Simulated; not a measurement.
# CH4O (triplet): one geometry, many settings at distance O1–H3 along a hydrogen transfer = 1.369 Å

Aim: run CH4O (triplet) at one geometry under a spread of methods and options, and see what each costs and gives.

Method: the settings change from run to run; program: unnamed code, Gaussian basis.

5 further runs of the same task are left out: 5 that didn't finish.

**1. The geometry**

The geometry derives from fragments relaxed apart (PBE0/def2-TZVP) and kept rigid, so it is no stationary point. A hydrogen atom is moved between rigid fragments.

6 atoms, charge 0, spin multiplicity 3.

Atoms are counted from 1 here; the program's logs count them from 0.

Bond lengths: O1–H2 0.960 Å, H3–C4 1.254 Å, C4–H5 1.079 Å, C4–H6 1.079 Å. Angles: H3–C4–H5 112.6°, H3–C4–H6 112.6°, H5–C4–H6 134.8°.

**2. MP2 on UHF/cc-pVDZ**

File in.yaml:

```yaml
crystal:
  periodic: [false, false, false]
  atoms:
    - {symbol: O, position_ang: [-1.209537, -0.029147, 0.000000]}
    - {symbol: H, position_ang: [-1.458847, 0.897428, 0.000000]}
    - {symbol: H, position_ang: [0.159463, -0.029147, 0.000000]}
    - {symbol: C, position_ang: [1.413463, -0.029147, 0.000000]}
    - {symbol: H, position_ang: [1.827931, -0.029147, 0.996161]}
    - {symbol: H, position_ang: [1.827931, -0.029147, -0.996161]}
basis:
  gaussian: {orbitals: cc-pVDZ, fitting: {mean_field: def2-universal-jkfit}}
magnetization: {spin_polarized: true, initial_magnetization: 2}
correlation: {method: mp2, electrons: all}
```

Started as:

```bash
$ dft run in.yaml --threads 1 --pin off --events-out ev --progress --plain --max-ram 2393MiB
```

The program printed:

```text
Functional definition: HF
  name "HF"
  cite "Fock, Z. Phys. 61, 126 (1930) doi:10.1007/BF01340294"
  parent pbe
  exchange = exact_x
  correlation = 0
224 factors; integrals over basis functions are off by at most 2.5e-1 eV
mean field evaluation 1: about -3124.2528 eV, gradient 2.1e1 eV
mean field evaluation 2: about -3126.0731 eV, gradient 1.4e1 eV
mean field evaluation 4: about -3126.9992 eV, gradient 1.6e0 eV
mean field evaluation 8: about -3127.0783 eV, gradient 7.1e-3 eV
mean field evaluation 16: about -3126.6493 eV, gradient 2.3e0 eV
mean field evaluation 32: about -3127.0783 eV, gradient 2.5e-6 eV
mean field -3127.07829417 eV, -114.9180077008 hartree, gradient 2.5e-6 eV, S^2 2.051777; 6 other end points of the search recorded, 0 dependent functions left out
reference -3127.07829417 eV, -114.9180077008 hartree; 10, 8 occupied and 38, 40 virtual orbitals, 224 factors
second order -8.10561565 eV of doubles, -0.00000000 eV of singles
Total energy: -3135.18390981 eV, -115.2158835817 hartree
```

It took 0.51 s on 1 thread of Intel Xeon Platinum 8175M at 2.50GHz, shared host.

From the report: ⟨S²⟩ of the determinant 2.052 (pure triplet: 2.00).

**3. CASCI(2,5)/STO-3G**

in.yaml, as its differences from that of step 2:

```diff
@@ -10,4 +10,5 @@
 basis:
-  gaussian: {orbitals: cc-pVDZ, fitting: {mean_field: def2-universal-jkfit}}
-magnetization: {spin_polarized: true, initial_magnetization: 2}
-correlation: {method: mp2, electrons: all}
+  gaussian: {orbitals: STO-3G}
+magnetization: {spin_polarized: false, initial_magnetization: 2}
+correlation: {active_space: {window: {electrons: 2, orbitals: 5}, fixed_orbitals: true}}
+scf: {lower_state_search: off}
```

Same command.

The program printed:

```text
Functional definition: HF
  name "HF"
  cite "Fock, Z. Phys. 61, 126 (1930) doi:10.1007/BF01340294"
  parent pbe
  exchange = exact_x
  correlation = 0
these checks for a lower state are left out or cut short: stability, starts, cluster_reference, orbital_swaps, neighbouring_geometries, increment
181 factors; integrals over basis functions are off by at most 2.3e-5 eV
mean field evaluation 1: about -3082.1807 eV, gradient 1.9e1 eV
mean field evaluation 2: about -3082.2409 eV, gradient 1.9e1 eV
mean field evaluation 4: about -3085.1567 eV, gradient 3.1e0 eV
mean field evaluation 8: about -3085.3778 eV, gradient 2.6e-1 eV
mean field -3085.37909509 eV, -113.3855903994 hartree, gradient 3.9e-6 eV, S^2 2.000000; 0 other end points of the search recorded, 0 dependent functions left out
reference -3085.37909509 eV, -113.3855903994 hartree; 10, 8 occupied and 4, 6 virtual orbitals, 181 factors
state -3085.37911287 eV, -113.3855910530 hartree
Total energy: -3085.37911287 eV, -113.3855910530 hartree
Checks for a lower state left out: stability, starts, cluster_reference, orbital_swaps, neighbouring_geometries, increment
```

Wall time 0.09 s (1 thread of Intel Xeon Platinum 8175M at 2.50GHz, shared host).

From the report: 25 determinants; active occupations 1.00, 1.00, 0.00, 0.00, 0.00.

**4. MRCISD+Q(4,3)/STO-3G**

in.yaml, as its differences from that of step 3:

```diff
@@ -12,3 +12,3 @@
 magnetization: {spin_polarized: false, initial_magnetization: 2}
-correlation: {active_space: {window: {electrons: 2, orbitals: 5}, fixed_orbitals: true}}
-scf: {lower_state_search: off}
+correlation: {method: fic_mrcisd_q, electrons: outside_noble_gas, active_space: {window: {electrons: 4, orbitals: 3}}}
+scf: {lower_state_search: light}
```

The command is unchanged.

The program printed, cut to the lines that bear on the results:

```text
Functional definition: HF
  name "HF"
  cite "Fock, Z. Phys. 61, 126 (1930) doi:10.1007/BF01340294"
  parent pbe
[...]
181 factors; integrals over basis functions are off by at most 2.3e-5 eV
[...]
mean field -3085.37909509 eV, -113.3855903994 hartree, gradient 3.9e-6 eV, S^2 2.000000; 6 other end points of the search recorded, 0 dependent functions left out
reference -3085.37909509 eV, -113.3855903994 hartree; 10, 8 occupied and 4, 6 virtual orbitals, 181 factors
state -3085.37909509 eV, -113.3855903994 hartree
contracted CI cycle   1: correlation 0.00000000 eV, 0.0000000000 hartree, residual 1.13e1 eV
contracted CI cycle   2: correlation -2.60355452 eV, -0.0956788639 hartree, residual 1.99e0 eV
contracted CI cycle   3: correlation -2.70652740 eV, -0.0994630475 hartree, residual 5.88e-1 eV
contracted CI cycle   4: correlation -2.71688619 eV, -0.0998437258 hartree, residual 2.35e-1 eV
contracted CI cycle   5: correlation -2.71866887 eV, -0.0999092381 hartree, residual 8.25e-2 eV
contracted CI cycle   6: correlation -2.71885189 eV, -0.0999159640 hartree, residual 2.96e-2 eV
contracted CI cycle   7: correlation -2.71887417 eV, -0.0999167827 hartree, residual 1.08e-2 eV
contracted CI cycle   8: correlation -2.71887736 eV, -0.0999169002 hartree, residual 4.89e-3 eV
contracted CI cycle   9: correlation -2.71887794 eV, -0.0999169213 hartree, residual 1.55e-3 eV
state -3085.37909509 eV, -113.3855903994 hartree; corrected -3088.29152492 eV, -113.4926202218 hartree
WARN: 1 active orbitals are nearly empty or full. The corrections depend on them more than the energy does, and are more stable in an active space without them
Total energy: -3088.29152492 eV, -113.4926202218 hartree
```

Run time: 0.6 s. Hardware: 1 thread of Intel Xeon Platinum 8175M at 2.50GHz, shared host.

From the report: 5 determinants; active occupations 2.00, 1.00, 1.00. The report marks this result as in doubt.

**5. CCSD(T) on ROHF/def2-mTZVP**

in.yaml, as its differences from that of step 4:

```diff
@@ -10,5 +10,4 @@
 basis:
-  gaussian: {orbitals: STO-3G}
+  gaussian: {orbitals: def2-mTZVP}
 magnetization: {spin_polarized: false, initial_magnetization: 2}
-correlation: {method: fic_mrcisd_q, electrons: outside_noble_gas, active_space: {window: {electrons: 4, orbitals: 3}}}
-scf: {lower_state_search: light}
+correlation: {method: ccsd_t, electrons: outside_noble_gas}
```

Launched as before.

The program printed, cut to the lines that bear on the results:

```text
Functional definition: HF
  name "HF"
  cite "Fock, Z. Phys. 61, 126 (1930) doi:10.1007/BF01340294"
  parent pbe
[...]
531 factors; integrals over basis functions are off by at most 1.2e-3 eV
[...]
mean field -3127.37351161 eV, -114.9288567417 hartree, gradient 1.9e-6 eV, S^2 2.000000; 6 other end points of the search recorded, 0 dependent functions left out
[...]
determinant -3127.37351161 eV, -114.9288567417 hartree, with singles and doubles -3136.72432521 eV, -115.2724928034 hartree
determinant -3126.83658002 eV, -114.9091248697 hartree, with singles and doubles -3135.63123678 eV, -115.2323225444 hartree
2 core orbitals not correlated: weight in the atoms' cores, before any rotation towards them, 1.000 or more for the frozen orbitals, at most 0.000 for the correlated occupied ones
reference -3127.37351161 eV, -114.9288567417 hartree; 8, 6 occupied and 45, 47 virtual orbitals, 531 factors
second order -8.16417223 eV of doubles, -0.21861706 eV of singles
cycle   1  -9.33774907 eV  change   -2.4e-1 eV  update   2.1e-2
[...]
cycle  11  -9.36999278 eV  change    5.9e-6 eV  update   5.1e-6
perturbative correction -0.24652858 eV, -0.0090597582 hartree
Total energy: -3136.99003296 eV, -115.2822573832 hartree
```

Wall time 5 s (1 thread of Intel Xeon Platinum 8175M at 2.50GHz, shared host).

From the report: correlation -9.6165 eV; T1 0.042; largest double amplitude 0.05.

**6. All runs side by side**

 † marks a result that the program doubts.

| level | correlated | functions | energy (eV) | time |
| --- | --- | --- | --- | --- |
| MP2 on UHF/cc-pVDZ | all | 48 | -3135.1839 | 0.51 s |
| CASCI(2,5)/STO-3G |  | 14 | -3085.3791 | 0.09 s |
| MRCISD+Q(4,3)/STO-3G † | outside noble gas | 14 | -3088.2915 | 0.6 s |
| CCSD(T) on ROHF/def2-mTZVP | outside noble gas | 55 | -3136.9900 | 5 s |

**7. Results**

```
quantity                            value
    runs                                4
quickest        CASCI(2,5)/STO-3G, 0.09 s
 slowest  CCSD(T) on ROHF/def2-mTZVP, 5 s
```

Total energies in different bases, with other cores or another treatment of relativity can't be set against each other. CCSD(T) on ROHF/def2-mTZVP took 55 times as long as CASCI(2,5)/STO-3G; the jobs differ in more than the method.
